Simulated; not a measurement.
Problem. BaTiO3 in space group P4mm (No. 99; Ti on 1b, Ba on 1a, O on 1b, O on 2c) is relaxed with PBE in a plane-wave PAW code. What lattice parameters of the conventional cell result?

Solution. a = 3.986 Å, c = 4.200 Å.

Problem. Give the free coordinates with the occupied sites.

Solution. In one choice of origin and axes:

```csv
atom,site,symmetry,x,y,z
Ti,1b,4mm,0.5000,0.5000,0.4575
Ba,1a,4mm,0.0000,0.0000,0.9404
O,1b,4mm,0.5000,0.5000,0.8891
O,2c,2mm.,0.0000,0.5000,0.4095
```

Problem. Is it a metal or does it have a gap at this level?

Solution. A gap of 1.84 eV, indirect.

Measured, for comparison: gap (eV) 3.26 [optical gap; temperature not stated; as given in Jiangang He, Cesare Franchini, Journal of Physics Condensed Matter (2017), arXiv:1706.08159] against 1.84 (no spin–orbit coupling). The calculation is for a static lattice.

Symmetry was held in the PBE relaxation. The run is not spin-polarised. Scalar-relativistic: spin–orbit coupling is off unless named, which matters more the heavier the elements.

Potentials: the later of the program's two PAW sets.
